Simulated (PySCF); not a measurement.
PySCF input (M06-L/def2-TZVPD):

```python
from pyscf import gto, scf, dft

mol = gto.M(
    atom='''
    N    -0.00000000   -0.00000000   -0.12998002
    H     0.00000000    0.00000000    0.90986017
    ''',
    basis='def2-tzvpd',
    charge=0,
    spin=0,
    verbose=4,
)

mf = dft.RKS(mol, xc='m06l').density_fit(auxbasis='def2-universal-jkfit')
mf.grids.level = 4
mf.conv_tol = 1e-9
mf.max_cycle = 100
mf.max_memory = 1500
mf.kernel()
if not mf.converged:
    mf = mf.newton()
    mf.kernel(mf.make_rdm1())
mf.analyze()
```

Output:

```
PySCF version 2.14.0

[INPUT] verbose = 4
[INPUT] num. atoms = 2
[INPUT] num. electrons = 8
[INPUT] charge = 0
[INPUT] spin (= nelec alpha-beta = 2S) = 0
[INPUT] symmetry False subgroup None
[INPUT] Mole.unit = angstrom
[INPUT] Symbol           X                Y                Z      unit          X                Y                Z       unit  Magmom
[INPUT]  1 N      0.000000000000   0.000000000000  -0.129980020000 AA    0.000000000000   0.000000000000  -0.245626639465 Bohr   0.0
[INPUT]  2 H      0.000000000000   0.000000000000   0.909860170000 AA    0.000000000000   0.000000000000   1.719386532950 Bohr   0.0

nuclear repulsion = 3.56231708685928
number of shells = 18
number of NR pGTOs = 63
number of NR cGTOs = 46
basis = def2-tzvpd
ecp = {}

******** <class 'pyscf.df.df_jk.DFRKS'> ********
method = DFRKS
initial guess = minao
damping factor = 0
level_shift factor = 0
DIIS = <class 'pyscf.scf.diis.CDIIS'>
diis_start_cycle = 1
diis_space = 8
diis_damp = 0
SCF conv_tol = 1e-09
SCF conv_tol_grad = None
SCF max_cycles = 100
direct_scf = False
XC library pyscf.dft.libxc version 7.1.2
    S. Lehtola, C. Steigemann, M. J. T. Oliveira, and M. A. L. Marques,  SoftwareX 7, 1–5 (2018)
XC functionals = m06l
    Y. Zhao and D. G. Truhlar,  J. Chem. Phys. 125, 194101 (2006)
    Y. Zhao and D. G. Truhlar,  J. Chem. Phys. 125, 194101 (2006)
    Y. Zhao and D. G. Truhlar,  Theor. Chem. Acc. 120, 215 (2008)
radial grids:
    Treutler-Ahlrichs [JCP 102, 346 (1995); DOI:10.1063/1.469408] (M4) radial grids

becke partition: Becke, JCP 88, 2547 (1988); DOI:10.1063/1.454033
pruning grids: <function nwchem_prune>
grids dens level: 4
symmetrized grids: False
atomic radii adjust function: <function treutler_atomic_radii_adjust>
small_rho_cutoff = 0
Set gradient conv threshold to 3.16228e-05
Initial guess from minao.
tot grids = 43584
init E= -55.0846907160715

WARN: HOMO -0.231665133094875 == LUMO -0.231665133094875

cycle= 1 E= -55.1460131977135  delta_E= -0.0613  |g|= 0.155  |ddm|= 0.963
  HOMO = -0.226413785709699  LUMO = -0.220583143929901  gap/eV = 0.15866
cycle= 2 E= -55.1497757128374  delta_E= -0.00376  |g|= 0.0413  |ddm|= 0.19
  HOMO = -0.232687407506424  LUMO = -0.224602757718129  gap/eV = 0.21999
cycle= 3 E= -55.1501648338598  delta_E= -0.000389  |g|= 0.0215  |ddm|= 0.0582
  HOMO = -0.229903455760398  LUMO = -0.221145097731295  gap/eV = 0.23833
cycle= 4 E= -55.150276282331  delta_E= -0.000111  |g|= 0.00811  |ddm|= 0.0176
  HOMO = -0.232240686089699  LUMO = -0.223179999890904  gap/eV = 0.24655
cycle= 5 E= -55.1502907706224  delta_E= -1.45e-05  |g|= 0.00141  |ddm|= 0.00902
  HOMO = -0.232198822296474  LUMO = -0.223102805201165  gap/eV = 0.24752
cycle= 6 E= -55.1502930696368  delta_E= -2.3e-06  |g|= 0.00148  |ddm|= 0.00945
  HOMO = -0.23218747783266  LUMO = -0.223108980158929  gap/eV = 0.24704
cycle= 7 E= -55.1502899820896  delta_E= 3.09e-06  |g|= 0.00132  |ddm|= 0.0131
  HOMO = -0.232282368446736  LUMO = -0.223218432552078  gap/eV = 0.24664
cycle= 8 E= -55.1502834196485  delta_E= 6.56e-06  |g|= 0.00185  |ddm|= 0.0933
  HOMO = -0.232257384328898  LUMO = -0.223198907523586  gap/eV = 0.24649
cycle= 9 E= -55.1502833787316  delta_E= 4.09e-08  |g|= 0.00154  |ddm|= 0.00184
  HOMO = -0.232188388277661  LUMO = -0.223156328610565  gap/eV = 0.24577
cycle= 10 E= -55.1502824866229  delta_E= 8.92e-07  |g|= 0.000207  |ddm|= 0.0288
  HOMO = -0.232194310462476  LUMO = -0.223161318117911  gap/eV = 0.24580
cycle= 11 E= -55.1502824726765  delta_E= 1.39e-08  |g|= 4.04e-05  |ddm|= 0.00313
  HOMO = -0.232194328676687  LUMO = -0.2231613557636  gap/eV = 0.24580
cycle= 12 E= -55.1502824728962  delta_E= -2.2e-10  |g|= 1.43e-05  |ddm|= 7.81e-05
  HOMO = -0.232194621000857  LUMO = -0.223161792229241  gap/eV = 0.24580
Extra cycle  E= -55.1502824729365  delta_E= -4.02e-11  |g|= 4.4e-06  |ddm|= 2.62e-05
converged SCF energy = -55.1502824729365
**** SCF Summaries ****
Total Energy =                         -55.150282472936460
Nuclear Repulsion Energy =               3.562317086859280
One-electron Energy =                  -81.498349259879987
Two-electron Energy =                   22.785749700084246
Two-electron Coulomb Energy =           29.915161040975185
DFT Exchange-Correlation Energy =       -7.129411340890941
HOMO-LUMO gap [eV] =                     0.245795790556993
**** MO energy ****
MO #1   energy= -14.2663354283249  occ= 2
MO #2   energy= -0.761923888542917 occ= 2
MO #3   energy= -0.362697403111813 occ= 2
MO #4   energy= -0.232194621000857 occ= 2
MO #5   energy= -0.223161792229241 occ= 0
MO #6   energy= 0.0253050703030056 occ= 0
MO #7   energy= 0.113705185830568  occ= 0
MO #8   energy= 0.142069095221772  occ= 0
MO #9   energy= 0.159233091950113  occ= 0
MO #10  energy= 0.231964344737979  occ= 0
MO #11  energy= 0.254661922036066  occ= 0
MO #12  energy= 0.306274774089561  occ= 0
MO #13  energy= 0.317524778343256  occ= 0
MO #14  energy= 0.324134246342139  occ= 0
MO #15  energy= 0.325249692068231  occ= 0
MO #16  energy= 0.512257622559429  occ= 0
MO #17  energy= 0.528604648302682  occ= 0
MO #18  energy= 0.534285068042467  occ= 0
MO #19  energy= 0.590874127825337  occ= 0
MO #20  energy= 0.720237479414152  occ= 0
MO #21  energy= 1.18906199685222   occ= 0
MO #22  energy= 1.23026134055353   occ= 0
MO #23  energy= 1.25019636825556   occ= 0
MO #24  energy= 1.25611695956068   occ= 0
MO #25  energy= 1.31229445550861   occ= 0
MO #26  energy= 1.84582922926426   occ= 0
MO #27  energy= 1.86407984686579   occ= 0
MO #28  energy= 2.08420134608057   occ= 0
MO #29  energy= 2.21281505304695   occ= 0
MO #30  energy= 2.21948132583991   occ= 0
MO #31  energy= 2.23455217697374   occ= 0
MO #32  energy= 2.6677242192246    occ= 0
MO #33  energy= 3.02918048423706   occ= 0
MO #34  energy= 3.93587103600876   occ= 0
MO #35  energy= 3.94522354468985   occ= 0
MO #36  energy= 3.94644567056387   occ= 0
MO #37  energy= 3.96021472613052   occ= 0
MO #38  energy= 4.27859315004687   occ= 0
MO #39  energy= 4.32954753033068   occ= 0
MO #40  energy= 4.59991952785323   occ= 0
MO #41  energy= 4.67048907819464   occ= 0
MO #42  energy= 4.6794183744327    occ= 0
MO #43  energy= 4.73718671652284   occ= 0
MO #44  energy= 4.83341725252817   occ= 0
MO #45  energy= 5.41481982091051   occ= 0
MO #46  energy= 31.6174946671344   occ= 0
 ** Mulliken pop on meta-lowdin orthogonal AOs  **
 ** Mulliken pop  **
pop of  0 N 1s            1.99994
pop of  0 N 2s            1.81403
pop of  0 N 3s            0.00861
pop of  0 N 4s            0.00073
pop of  0 N 5s            0.00011
pop of  0 N 6s            0.00001
pop of  0 N 2px           0.00000
pop of  0 N 2py           1.96810
pop of  0 N 2pz           1.40133
pop of  0 N 3px           0.00000
pop of  0 N 3py           0.01636
pop of  0 N 3pz           0.00096
pop of  0 N 4px           0.00000
pop of  0 N 4py           0.00156
pop of  0 N 4pz           0.00059
pop of  0 N 3dxy          0.00000
pop of  0 N 3dyz          0.00291
pop of  0 N 3dz^2         0.00601
pop of  0 N 3dxz          0.00000
pop of  0 N 3dx2-y2       0.00005
pop of  0 N 4dxy          0.00000
pop of  0 N 4dyz          0.00044
pop of  0 N 4dz^2         0.00026
pop of  0 N 4dxz          0.00000
pop of  0 N 4dx2-y2       0.00000
pop of  0 N 5dxy          0.00000
pop of  0 N 5dyz          0.00006
pop of  0 N 5dz^2         0.00015
pop of  0 N 5dxz          0.00000
pop of  0 N 5dx2-y2       0.00008
pop of  0 N 4f-3          0.00009
pop of  0 N 4f-2          0.00000
pop of  0 N 4f-1          0.00011
pop of  0 N 4f+0          0.00055
pop of  0 N 4f+1          0.00000
pop of  0 N 4f+2          0.00003
pop of  0 N 4f+3          0.00000
pop of  1 H 1s            0.74808
pop of  1 H 2s            0.01329
pop of  1 H 3s            0.00366
pop of  1 H 2px           0.00000
pop of  1 H 2py           0.00833
pop of  1 H 2pz           0.00059
pop of  1 H 3px           0.00000
pop of  1 H 3py           0.00205
pop of  1 H 3pz           0.00093
 ** Mulliken atomic charges  **
charge of    0N =     -0.22307
charge of    1H =      0.22307
Dipole moment(X, Y, Z, Debye):  0.00000, -0.00000,  1.47271
```

This is an excited singlet: at this geometry the triplet lies 1.85 eV lower at CCSD(T)/CBS(aug-cc-pVTZ,aug-cc-pVQZ).
